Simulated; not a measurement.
Data sheet: Pd (DFT)

Pd:
```
CELL_PARAMETERS angstrom
      0.00000     1.95740     1.95740
      1.95740     0.00000     1.95740
      1.95740     1.95740     0.00000
ATOMIC_POSITIONS crystal
  Pd 0.00000 0.00000 0.00000
```
The run started spin-polarised and ended ferromagnetic.

Space group Fm-3m (No. 225), fcc (Cu type); conventional cell a = b = c = 3.9148 Å, α = β = γ = 90.00°.

Method: r²SCAN (plane waves, PAW). Geometry: relaxed at this level of theory. Other levels are named where they apply.

### Cell and energy

| Quantity | Result |
|---|---|
| Volume per atom | 15.00 Å³ |
| Density | 11.78 g/cm³ |

### Electronic structure

| Property | Result |
|---|---|
| Electronic character | metallic (no gap) |
| Density of states at the Fermi level | 1.4 states/eV per atom (mean over ±0.08 eV) |

### Magnetism

| Property | Value |
|---|---|
| Magnetic order | ferromagnetic |
| Net moment | 0.40 μB per atom |

### Mechanics

| Property | Value |
|---|---|
| Bulk modulus (Birch–Murnaghan fit) | 182 GPa |
| Pressure derivative B′ | 5.5 |
| Elastic constants (relaxed ions, GPa) | C11 = 224, C12 = 160, C44 = 79.6 |
| Mechanical stability | stable (all eigenvalues of C positive) |
| Hill bulk and shear moduli | 182 and 55.1 GPa |
| Young's modulus | 150 GPa |
| Poisson's ratio | 0.36 |
| Debye temperature from the elastic constants | 294 K |

Measured values beside these (the calculation is for a static lattice, so differences also hold thermal and zero-point effects unless the basis says static lattice):

```tsv
quantity	measured	r²SCAN	basis and source
a (Å)	3.876	3.915	static lattice; 0 K; static lattice: zero-point anharmonic expansion removed; as given in Daniel Mejia-Rodriguez, S. B. Trickey, Physical review. B. (2018), arXiv:1807.09216
B₀ (GPa)	195	182	static lattice; 0 K; zero-point energy and finite temperature contributions removed; as given in Vázquez-Parga, Fernández-Martínez, Viñes, J. Chem. Theory Comput. (2023), doi:10.1021/acs.jctc.3c00612
C11 (GPa)	234	224	0 K or low temperature; 0 K; extrapolated to 0 K; zero-point effects included; as given in Cristiano Malica, Andrea Dal Corso, Journal of Physics Condensed Matter (2021), arXiv:2109.00459
C12 (GPa)	176	160	0 K or low temperature; 0 K; extrapolated to 0 K; zero-point effects included; as given in Cristiano Malica, Andrea Dal Corso, Journal of Physics Condensed Matter (2021), arXiv:2109.00459
C44 (GPa)	71.2	79.6	0 K or low temperature; 0 K; extrapolated to 0 K; zero-point effects included; as given in Cristiano Malica, Andrea Dal Corso, Journal of Physics Condensed Matter (2021), arXiv:2109.00459
```

The cell was relaxed with r²SCAN under the symmetry of its start. Magnetic state: ferromagnetic, the only order run, not a proven ground state. Real bulk Pd is paramagnetic, though close to a ferromagnetic instability; the moment here is a result of r²SCAN. The cell computed holds one magnetic atom, so no antiferromagnetic order was within reach. Other orbital occupations within this spin state were not tried. As this level gives no gap, shear constants depend on the k-mesh and smearing (Fermi–Dirac, 0.1 eV here). Spin–orbit coupling is left out wherever it is not named.

Potentials: the earlier of the program's two PAW sets. The files were generated under PBE; for other functionals the program regenerates the frozen cores, and for LDA and PBEsol the local potential too.
